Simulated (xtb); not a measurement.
xtb input (GFN1-xTB):

```bash
xtb mol.xyz --gfn 1 --sp --chrg -1 --uhf 0
```
mol.xyz:
```
11

O      0.18079969     1.35809733    -0.27389077
C      0.01481803     0.05795521     0.48622585
H      0.27730306     1.99334323     0.43466644
C     -1.30430824    -0.50114073    -0.00064997
C      1.12259101    -0.83120874    -0.03526909
H     -1.34571266    -0.63816707    -1.11781867
H      1.09460006    -0.97005936    -1.15262913
H     -2.14719011     0.14726524     0.26486815
H      2.11509679    -0.43242283     0.20406769
H     -1.49493930    -1.48572808     0.44625857
H      1.05583988    -1.83264425     0.40987234
```

Output:

```
           -------------------------------------------------
          |                Calculation Setup                |
           -------------------------------------------------

           -------------------------------------------------
          |                 G F N 1 - x T B                 |
           -------------------------------------------------

        Reference                      10.1021/acs.jctc.7b00118
      * Hamiltonian:
        H0-scaling (s, p, d)           1.850000    2.250000    2.000000
        zeta-weighting                 0.000000
      * Dispersion:
        s8                             2.400000
        a1                             0.630000
        a2                             5.000000
        s9                             0.000000
      * Repulsion:
        kExp                           1.500000
        rExp                           1.000000
      * Coulomb:
        alpha                          2.000000
        third order                    atomic
        anisotropic                    false
      * Halogen bond correction:
        rad-scale                      1.300000
        damping                        0.440000

          ...................................................
          :                      SETUP                      :
          :.................................................:
          :  # basis functions                  30          :
          :  # atomic orbitals                  30          :
          :  # shells                           22          :
          :  # electrons                        26          :
          :  # halogen bonds                     0          :
          :  max. iterations                   250          :
          :  Hamiltonian                  GFN1-xTB          :
          :  restarted?                      false          :
          :  GBSA solvation                  false          :
          :  PC potential                    false          :
          :  electronic temp.          300.0000000     K    :
          :  accuracy                    1.0000000          :
          :  -> integral cutoff          0.2500000E+02      :
          :  -> integral neglect         0.1000000E-07      :
          :  -> SCF convergence          0.1000000E-05 Eh   :
          :  -> wf. convergence          0.2000000E-04 e    :
          :  Broyden damping             0.4000000          :
          :  net charge                         -1          :
          :  unpaired electrons                  0          :
          ...................................................

 iter      E             dE          RMSdq      gap      omega  full diag
   1    -15.0740868 -0.150741E+02  0.754E+00    4.60       0.0  T
   2    -15.0824268 -0.833999E-02  0.455E+00    4.69       1.0  T
   3    -15.0828479 -0.421088E-03  0.552E-01    4.78       1.0  T
   4    -15.0835960 -0.748106E-03  0.171E-01    4.76       1.0  T
   5    -15.0837142 -0.118154E-03  0.123E-02    4.76       2.4  T
   6    -15.0837145 -0.365570E-06  0.461E-03    4.76       6.5  T
   7    -15.0837146 -0.787572E-07  0.166E-04    4.76     181.8  T
   8    -15.0837146 -0.145825E-09  0.103E-04    4.76     293.6  T

   *** convergence criteria satisfied after 8 iterations ***

         #    Occupation            Energy/Eh            Energy/eV
      -------------------------------------------------------------
         1        2.0000           -0.4959046             -13.4943
       ...           ...                  ...                  ...
         7        2.0000           -0.2925848              -7.9616
         8        2.0000           -0.2860363              -7.7834
         9        2.0000           -0.2744478              -7.4681
        10        2.0000           -0.2509621              -6.8290
        11        2.0000           -0.2505382              -6.8175
        12        2.0000           -0.1924514              -5.2369
        13        2.0000           -0.0804226              -2.1884 (HOMO)
        14                          0.0944711               2.5707 (LUMO)
        15                          0.0961073               2.6152
        16                          0.1256925               3.4203
        17                          0.1407275               3.8294
        18                          0.1510052               4.1091
       ...                                ...                  ...
        30                          0.6645352              18.0829
      -------------------------------------------------------------
                  HL-Gap            0.1748937 Eh            4.7591 eV
             Fermi-level            0.0070243 Eh            0.1911 eV

 SCC (total)                   0 d,  0 h,  0 min,  0.013 sec
 SCC setup                      ...        0 min,  0.000 sec (  1.426%)
 Dispersion                     ...        0 min,  0.000 sec (  0.557%)
 classical contributions        ...        0 min,  0.000 sec (  0.338%)
 integral evaluation            ...        0 min,  0.003 sec ( 24.861%)
 iterations                     ...        0 min,  0.003 sec ( 22.524%)
 molecular gradient             ...        0 min,  0.006 sec ( 48.042%)
 printout                       ...        0 min,  0.000 sec (  2.084%)

         :::::::::::::::::::::::::::::::::::::::::::::::::::::
         ::                     SUMMARY                     ::
         :::::::::::::::::::::::::::::::::::::::::::::::::::::
         :: total energy             -14.948294084754 Eh    ::
         :: gradient norm              0.038066382771 Eh/a0 ::
         :: HOMO-LUMO gap              4.759099447086 eV    ::
         ::.................................................::
         :: SCC energy               -15.083714608823 Eh    ::
         :: -> electrostatic           0.176128583833 Eh    ::
         :: repulsion energy           0.138231872110 Eh    ::
         :: dispersion energy         -0.002811348041 Eh    ::
         :: halogen bond corr.         0.000000000000 Eh    ::
         :: add. restraining           0.000000000000 Eh    ::
         :: total charge              -1.000000000000 e     ::
         :::::::::::::::::::::::::::::::::::::::::::::::::::::

           -------------------------------------------------
          |                Property Printout                |
           -------------------------------------------------

    * Orbital Energies and Occupations

         #    Occupation            Energy/Eh            Energy/eV
      -------------------------------------------------------------
         1        2.0000           -0.4959046             -13.4943
         2        2.0000           -0.4048839             -11.0175
         3        2.0000           -0.3932610             -10.7012
         4        2.0000           -0.3548784              -9.6567
         5        2.0000           -0.3112297              -8.4690
         6        2.0000           -0.3051780              -8.3043
         7        2.0000           -0.2925848              -7.9616
         8        2.0000           -0.2860363              -7.7834
         9        2.0000           -0.2744478              -7.4681
        10        2.0000           -0.2509621              -6.8290
        11        2.0000           -0.2505382              -6.8175
        12        2.0000           -0.1924514              -5.2369
        13        2.0000           -0.0804226              -2.1884 (HOMO)
        14                          0.0944711               2.5707 (LUMO)
        15                          0.0961073               2.6152
        16                          0.1256925               3.4203
        17                          0.1407275               3.8294
        18                          0.1510052               4.1091
Note: The following floating-point exceptions are signalling: IEEE_DENORMAL
normal termination of xtb
        19                          0.1645965               4.4789
        20                          0.1768682               4.8128
        21                          0.2637180               7.1761
        22                          0.3778243              10.2811
        23                          0.3986610              10.8481
        24                          0.4533503              12.3363
       ...                                ...                  ...
        30                          0.6645352              18.0829
      -------------------------------------------------------------
                  HL-Gap            0.1748937 Eh            4.7591 eV
             Fermi-level            0.0070243 Eh            0.1911 eV

  Mulliken/CM5 charges         n(s)   n(p)   n(d)
     1O    -0.63081 -0.83112   1.720  4.910  0.000
     2C    -0.19237 -0.20003   1.210  2.982  0.000
     3H     0.23731  0.41238   0.763  0.000  0.000
     4C    -0.05049 -0.18840   1.006  3.045  0.000
     5C    -0.05049 -0.18840   1.006  3.045  0.000
     6H    -0.04249  0.00757   1.042  0.000  0.000
     7H    -0.04249  0.00757   1.042  0.000  0.000
     8H    -0.05402 -0.00117   1.054  0.000  0.000
     9H    -0.05402 -0.00117   1.054  0.000  0.000
    10H    -0.06007 -0.00861   1.060  0.000  0.000
    11H    -0.06007 -0.00861   1.060  0.000  0.000

Wiberg/Mayer (AO) data.
largest (>0.10) Wiberg bond orders for each atom

 ---------------------------------------------------------------------------
     #   Z sym  total        # sym  WBO       # sym  WBO       # sym  WBO
 ---------------------------------------------------------------------------
     1   8 O    1.856 --     3 H    0.936     2 C    0.842
     2   6 C    3.053 --     4 C    1.006     5 C    1.006     1 O    0.842
     3   1 H    1.007 --     1 O    0.936
     4   6 C    3.969 --     2 C    1.006     8 H    0.985    10 H    0.985
                             6 H    0.967
     5   6 C    3.969 --     2 C    1.006     9 H    0.985    11 H    0.985
                             7 H    0.967
     6   1 H    1.016 --     4 C    0.967
     7   1 H    1.016 --     5 C    0.967
     8   1 H    1.049 --     4 C    0.985
     9   1 H    1.049 --     5 C    0.985
    10   1 H    1.038 --     4 C    0.985
    11   1 H    1.038 --     5 C    0.985
 ---------------------------------------------------------------------------

Topologies differ in total number of bonds
Writing topology from bond orders to xtbtopo.mol

 dipole moment from electron density (au)
     X       Y       Z
  -0.0301  -0.2174  -0.0383  total (Debye):    0.566

           -------------------------------------------------
          | TOTAL ENERGY              -14.948294084754 Eh   |
          | GRADIENT NORM               0.038066382771 Eh/α |
          | HOMO-LUMO GAP               4.759099447086 eV   |
           -------------------------------------------------

------------------------------------------------------------------------
------------------------------------------------------------------------
 total:
 SCF:
```
